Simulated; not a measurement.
1T (CdI2-type) HfS2, treated with r²SCAN+SOC (plane waves, PAW).

Settings: plane-wave cutoff 560 eV, 12×12×6 k mesh (along the axes of the cell as run), Fermi–Dirac smearing 0.01 eV, PAW data made under PBE.

Cell (measured lattice):

```
HfS2
1.0
    3.63500     0.00000     0.00000
   -1.81750     3.14800     0.00000
    0.00000     0.00000     5.83700
Hf S
1 2
Direct
  0.00000   0.00000   0.00000
  0.33333   0.66667   0.24471
  0.66667   0.33333   0.75529
```

Q: Estimate the band gap and smallest direct gap on the k points sampled that the calculation returns.

A: 
band gap: 1.33 eV (indirect)
smallest direct gap on the k points sampled: 2.16 eV

Measured, for comparison: band gap 1.8 eV (temperature not stated, not corrected to a static lattice, fundamental, indirect, our sources range from 1.80 to 1.96; as tabulated in Rybak et al. (2022), arXiv:2210.12074). Computed (rounded) less measured: band gap -0.47 eV (-0.47 eV to -0.63 eV over the range).

Note: cell and atoms aren't relaxed at this level (largest force component 0.03 eV/Å, pressure 1.2 GPa).

Computing time: about 6 core-minutes (a rough figure).

The program is a code for electronic structure.
